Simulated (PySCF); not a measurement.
PySCF input (TPSS/def2-TZVPD):

```python
from pyscf import gto, scf, dft

mol = gto.M(
    atom='''
    C     1.31060113    0.01504024    0.00000187
    C     0.00000000   -0.00000000   -0.00000000
    C    -1.31060113   -0.01504024   -0.00000187
    H     1.87750632   -0.40569906   -0.83203234
    H     1.86769925    0.44867841    0.83203769
    H    -1.87662651    0.32924458   -0.86704697
    H    -1.86857905   -0.37222393    0.86704163
    ''',
    basis='def2-tzvpd',
    charge=1,
    spin=1,
    verbose=4,
)

mf = dft.UKS(mol, xc='tpss').density_fit(auxbasis='def2-universal-jkfit')
mf.grids.level = 3
mf.conv_tol = 1e-9
mf.max_cycle = 100
mf.max_memory = 1500
mf.kernel()
if not mf.converged:
    mf = mf.newton()
    mf.kernel(mf.make_rdm1())
for _ in range(2):
    mo, _, stable, _ = mf.stability(return_status=True)
    if stable:
        break
    mf.kernel(mf.make_rdm1(mo, mf.mo_occ))
mf.analyze()
```

Output:

```
PySCF version 2.14.0

[INPUT] verbose = 4
[INPUT] num. atoms = 7
[INPUT] num. electrons = 21
[INPUT] charge = 1
[INPUT] spin (= nelec alpha-beta = 2S) = 1
[INPUT] symmetry False subgroup None
[INPUT] Mole.unit = angstrom
[INPUT] Symbol           X                Y                Z      unit          X                Y                Z       unit  Magmom
[INPUT]  1 C      1.310601130000   0.015040240000   0.000001870000 AA    2.476677194245   0.028421934448   0.000003533788 Bohr   0.0
[INPUT]  2 C      0.000000000000   0.000000000000   0.000000000000 AA    0.000000000000   0.000000000000   0.000000000000 Bohr   0.0
[INPUT]  3 C     -1.310601130000  -0.015040240000  -0.000001870000 AA   -2.476677194245  -0.028421934448  -0.000003533788 Bohr   0.0
[INPUT]  4 H      1.877506320000  -0.405699060000  -0.832032340000 AA    3.547972741940  -0.766660112393  -1.572313249381 Bohr   0.0
[INPUT]  5 H      1.867699250000   0.448678410000   0.832037690000 AA    3.529440065556   0.847879312905   1.572323359416 Bohr   0.0
[INPUT]  6 H     -1.876626510000   0.329244580000  -0.867046970000 AA   -3.546310141998   0.622182084197  -1.638481310434 Bohr   0.0
[INPUT]  7 H     -1.868579050000  -0.372223930000   0.867041630000 AA   -3.531102646600  -0.703401284709   1.638471219296 Bohr   0.0

nuclear repulsion = 58.970116175892
number of shells = 59
number of NR pGTOs = 200
number of NR cGTOs = 147
basis = def2-tzvpd
ecp = {}

******** <class 'pyscf.df.df_jk.DFUKS'> ********
method = DFUKS
initial guess = minao
damping factor = 0
level_shift factor = 0
DIIS = <class 'pyscf.scf.diis.CDIIS'>
diis_start_cycle = 1
diis_space = 8
diis_damp = 0
SCF conv_tol = 1e-09
SCF conv_tol_grad = None
SCF max_cycles = 100
direct_scf = False
number electrons alpha = 11  beta = 10
XC library pyscf.dft.libxc version 7.1.2
    S. Lehtola, C. Steigemann, M. J. T. Oliveira, and M. A. L. Marques,  SoftwareX 7, 1–5 (2018)
XC functionals = tpss
    J. Tao, J. P. Perdew, V. N. Staroverov, and G. E. Scuseria,  Phys. Rev. Lett. 91, 146401 (2003)
    J. P. Perdew, J. Tao, V. N. Staroverov, and G. E. Scuseria,  J. Chem. Phys. 120, 6898 (2004)
    J. Tao, J. P. Perdew, V. N. Staroverov, and G. E. Scuseria,  Phys. Rev. Lett. 91, 146401 (2003)
    J. P. Perdew, J. Tao, V. N. Staroverov, and G. E. Scuseria,  J. Chem. Phys. 120, 6898 (2004)
radial grids:
    Treutler-Ahlrichs [JCP 102, 346 (1995); DOI:10.1063/1.469408] (M4) radial grids

becke partition: Becke, JCP 88, 2547 (1988); DOI:10.1063/1.454033
pruning grids: <function nwchem_prune>
grids dens level: 3
symmetrized grids: False
atomic radii adjust function: <function treutler_atomic_radii_adjust>
small_rho_cutoff = 0
Set gradient conv threshold to 3.16228e-05
tot grids = 81592
init E= -116.840791533261
  alpha nocc = 11  HOMO = -0.269694838058115  LUMO = -0.137549114416384
  beta  nocc = 10  HOMO = -0.347143880715805  LUMO = -0.269694838058118
[...]
  beta  nocc = 10  HOMO = -0.539257615062478  LUMO = -0.443446135013332
  HOMO = -0.492461519746  LUMO = -0.443446135013  gap/eV = 1.33378
Extra cycle  E= -116.380130626169  delta_E= 8.5e-12  |g|= 5.13e-06  |ddm|= 6.7e-06
converged SCF energy = -116.380130626169  <S^2> = 0.75905503  2S+1 = 2.0090346
uhf_internal: lowest eigs of H = [0.44001971 0.45661969 0.5517698 ]
<class 'pyscf.df.df_jk.DFUKS'> wavefunction is stable in the internal stability analysis
**** SCF Summaries ****
Total Energy =                        -116.380130626168892
Nuclear Repulsion Energy =              58.970116175892002
One-electron Energy =                 -265.896727755022539
Two-electron Energy =                   90.546480952961630
Two-electron Coulomb Energy =          107.973432565716735
DFT Exchange-Correlation Energy =      -17.426951612755101
HOMO-LUMO gap [eV] =                     1.333776554868948
**** MO energy ****
                             alpha | beta                alpha | beta
MO #1   energy= -10.3167593275684  | -10.3127542334443  occ= 1 | 1
MO #2   energy= -10.2898844106736  | -10.2843235302091  occ= 1 | 1
MO #3   energy= -10.2898839720116  | -10.2843228982561  occ= 1 | 1
MO #4   energy= -1.03132758209372  | -1.0140612387406   occ= 1 | 1
MO #5   energy= -0.942010711975087 | -0.926601565869678 occ= 1 | 1
MO #6   energy= -0.753805822740148 | -0.742804455154769 occ= 1 | 1
MO #7   energy= -0.690932872217408 | -0.681704232701329 occ= 1 | 1
MO #8   energy= -0.688356312312574 | -0.677970774335209 occ= 1 | 1
MO #9   energy= -0.662554209859149 | -0.653812377224703 occ= 1 | 1
MO #10  energy= -0.55973129794393  | -0.539257615062478 occ= 1 | 1
MO #11  energy= -0.492461519745614 | -0.443446135013332 occ= 1 | 0
MO #12  energy= -0.353995977356693 | -0.318736661367971 occ= 0 | 0
MO #13  energy= -0.250780414665147 | -0.228736923008945 occ= 0 | 0
MO #14  energy= -0.181080723919564 | -0.174350336982361 occ= 0 | 0
MO #15  energy= -0.138433656446576 | -0.132534643437154 occ= 0 | 0
MO #16  energy= -0.0999567189808338 | -0.0949846603539732 occ= 0 | 0
MO #17  energy= -0.0954575903640459 | -0.0919265359611021 occ= 0 | 0
MO #18  energy= -0.0934221323339132 | -0.0873262866771124 occ= 0 | 0
MO #19  energy= -0.0822593177647441 | -0.0765647844532842 occ= 0 | 0
MO #20  energy= -0.080177174407834 | -0.073451474726557 occ= 0 | 0
MO #21  energy= -0.0516585890879647 | -0.04212166199947  occ= 0 | 0
MO #22  energy= -0.0434216483233119 | -0.0332247516605082 occ= 0 | 0
MO #23  energy= -0.0258761099864783 | -0.0218467042866795 occ= 0 | 0
MO #24  energy= -0.0179036771701036 | -0.0115965674486669 occ= 0 | 0
MO #25  energy= -0.0163158757366067 | -0.00126135160353446 occ= 0 | 0
MO #26  energy= -0.00284357006201912 | 0.00543035770902551 occ= 0 | 0
MO #27  energy= 0.016225722225382  | 0.0232209351582523 occ= 0 | 0
MO #28  energy= 0.0461196744736215 | 0.0513216339096514 occ= 0 | 0
MO #29  energy= 0.0535631254633329 | 0.0593374761436144 occ= 0 | 0
MO #30  energy= 0.0608963402169278 | 0.0676199630069653 occ= 0 | 0
MO #31  energy= 0.0743571407264352 | 0.0802746621582828 occ= 0 | 0
MO #32  energy= 0.0901694516838296 | 0.0953395852775172 occ= 0 | 0
MO #33  energy= 0.113434758365593  | 0.117455807119246  occ= 0 | 0
MO #34  energy= 0.117213686436026  | 0.121068604103819  occ= 0 | 0
MO #35  energy= 0.120101178096119  | 0.123999012658485  occ= 0 | 0
MO #36  energy= 0.120969255204434  | 0.128783942541823  occ= 0 | 0
MO #37  energy= 0.136108866633586  | 0.139751851906224  occ= 0 | 0
MO #38  energy= 0.142525759264835  | 0.150571557295374  occ= 0 | 0
MO #39  energy= 0.152453584333617  | 0.160057588320094  occ= 0 | 0
MO #40  energy= 0.160121504416969  | 0.163608354033443  occ= 0 | 0
MO #41  energy= 0.161491742677969  | 0.167763073308066  occ= 0 | 0
MO #42  energy= 0.176086194018075  | 0.180110344260437  occ= 0 | 0
MO #43  energy= 0.199048830116119  | 0.205448545360723  occ= 0 | 0
MO #44  energy= 0.212501281461077  | 0.222874690640772  occ= 0 | 0
MO #45  energy= 0.229306277006667  | 0.237183758273531  occ= 0 | 0
MO #46  energy= 0.233899676807472  | 0.238593701148882  occ= 0 | 0
MO #47  energy= 0.234784952184202  | 0.239425719413465  occ= 0 | 0
MO #48  energy= 0.284899050855493  | 0.291831083030036  occ= 0 | 0
MO #49  energy= 0.295020976863092  | 0.30054956191566   occ= 0 | 0
MO #50  energy= 0.313963338188196  | 0.318404748071795  occ= 0 | 0
MO #51  energy= 0.326407679543183  | 0.331555988908915  occ= 0 | 0
MO #52  energy= 0.330737671481695  | 0.344564636034757  occ= 0 | 0
MO #53  energy= 0.362395866030761  | 0.367213046492725  occ= 0 | 0
MO #54  energy= 0.37474034943442   | 0.381584961310495  occ= 0 | 0
MO #55  energy= 0.391726579393303  | 0.397778957179736  occ= 0 | 0
MO #56  energy= 0.430069439307637  | 0.43598534968013   occ= 0 | 0
MO #57  energy= 0.432992822513551  | 0.437384634941073  occ= 0 | 0
MO #58  energy= 0.469479668746341  | 0.479780521814718  occ= 0 | 0
MO #59  energy= 0.470326459238673  | 0.480779326128572  occ= 0 | 0
MO #60  energy= 0.477415099288453  | 0.488178998216264  occ= 0 | 0
MO #61  energy= 0.480900271419186  | 0.490237580591658  occ= 0 | 0
MO #62  energy= 0.481013242940995  | 0.490626376404995  occ= 0 | 0
MO #63  energy= 0.514656779243843  | 0.525703030124121  occ= 0 | 0
MO #64  energy= 0.51902663667547   | 0.53145312947118   occ= 0 | 0
MO #65  energy= 0.53249024090992   | 0.542509259473232  occ= 0 | 0
MO #66  energy= 0.544096503290807  | 0.552449385265708  occ= 0 | 0
MO #67  energy= 0.556370214869108  | 0.571754256919336  occ= 0 | 0
MO #68  energy= 0.686122577940642  | 0.701160592812421  occ= 0 | 0
MO #69  energy= 0.70575283239358   | 0.719883021643126  occ= 0 | 0
MO #70  energy= 0.705778878334681  | 0.721633908169764  occ= 0 | 0
MO #71  energy= 0.748218111701522  | 0.762489995681481  occ= 0 | 0
MO #72  energy= 0.804724239114936  | 0.814633248273154  occ= 0 | 0
MO #73  energy= 0.856162607681197  | 0.867501147245784  occ= 0 | 0
MO #74  energy= 0.863648259892148  | 0.878549144964879  occ= 0 | 0
MO #75  energy= 0.891010858219342  | 0.909026626258726  occ= 0 | 0
MO #76  energy= 1.01202762119249   | 1.02606744945447   occ= 0 | 0
MO #77  energy= 1.07207680994742   | 1.08369466132086   occ= 0 | 0
MO #78  energy= 1.12021542351189   | 1.13879447973657   occ= 0 | 0
MO #79  energy= 1.21614929179395   | 1.2332481177754    occ= 0 | 0
MO #80  energy= 1.22847845825176   | 1.23543812982725   occ= 0 | 0
MO #81  energy= 1.25185060679398   | 1.26795726222522   occ= 0 | 0
MO #82  energy= 1.39655536337588   | 1.42121558084683   occ= 0 | 0
MO #83  energy= 1.42823256151766   | 1.44248401416323   occ= 0 | 0
MO #84  energy= 1.50456828614062   | 1.52262108045166   occ= 0 | 0
MO #85  energy= 1.50781574339051   | 1.52419479218926   occ= 0 | 0
MO #86  energy= 1.54129808845497   | 1.553334244849     occ= 0 | 0
MO #87  energy= 1.54152342211624   | 1.5577766222361    occ= 0 | 0
MO #88  energy= 1.577399914067     | 1.59434610659663   occ= 0 | 0
MO #89  energy= 1.61751682190031   | 1.63285419422529   occ= 0 | 0
MO #90  energy= 1.62936181409675   | 1.6511545473778    occ= 0 | 0
MO #91  energy= 1.62992455182759   | 1.65308304285388   occ= 0 | 0
MO #92  energy= 1.6849439380517    | 1.70084366074369   occ= 0 | 0
MO #93  energy= 1.69462059929144   | 1.71121641450054   occ= 0 | 0
MO #94  energy= 1.73428958564403   | 1.7538110657834    occ= 0 | 0
MO #95  energy= 1.83744402512111   | 1.85136446371416   occ= 0 | 0
MO #96  energy= 1.87943500689449   | 1.89973306815288   occ= 0 | 0
MO #97  energy= 2.02597882546844   | 2.04282413357182   occ= 0 | 0
MO #98  energy= 2.04895951223023   | 2.07014843372017   occ= 0 | 0
MO #99  energy= 2.14253008374586   | 2.15831502515485   occ= 0 | 0
MO #100 energy= 2.22700446782846   | 2.24858216235297   occ= 0 | 0
MO #101 energy= 2.27274544923634   | 2.29526202446652   occ= 0 | 0
MO #102 energy= 2.28379229470734   | 2.30302056435192   occ= 0 | 0
MO #103 energy= 2.28804063789342   | 2.30675151670973   occ= 0 | 0
MO #104 energy= 2.30255662065954   | 2.31713827767403   occ= 0 | 0
[...]
```
